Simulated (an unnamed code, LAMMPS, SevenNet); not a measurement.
# How well does each level of theory give the surface energy (computed: mean of the (100), (110) and (111) faces) of fcc Cu?

Reference value: 1.83 J/m² (measured, 0 K, liquid surface tension extrapolated to 0 K by a phenomenological method; average over faces, our sources range from 1.77 to 1.83; as tabulated in Patra et al. (2017), arXiv:1702.08515).

**Question.** What do SevenNet-0, SNAP Cu_Zuo_JPCA2020.snap, LDA, PBE, PBEsol, r²SCAN give, and how far is each from the reference?

**Answer.** 
```csv
level (code),value (J/m²),difference (%)
SevenNet-0,1.45,-21
SNAP Cu_Zuo_JPCA2020.snap (LAMMPS),1.45,-21
LDA (unnamed code),1.99,+8.7
PBE (unnamed code),1.46,-20
PBEsol (unnamed code),1.81,-1.1
r²SCAN (unnamed code),1.72,-6.0
```

Once the reference is moved by up to 6.7 % (a margin picked here for doubts on the reference and the settings, and for temperature and zero-point motion) and values within 1.7 % count as equal, the nearest can be PBEsol (-1.1 %), r²SCAN (-6.0 %) or LDA (+8.7 %). Within 30 %: SevenNet-0, SNAP Cu_Zuo_JPCA2020.snap, LDA, PBE, PBEsol, r²SCAN.

Computed faces are unreconstructed. Each level is taken at its own relaxed cell. The unnamed code's density-functional and Hartree–Fock values are scalar-relativistic unless marked +SOC, with PAW data made under PBE.

Machine-learned potentials (SNAP Cu_Zuo_JPCA2020.snap, SevenNet-0) are trained on DFT data: a solid inside that data is no test of them.

Differences are worked out from the printed values.

The unnamed code is an electronic-structure program.
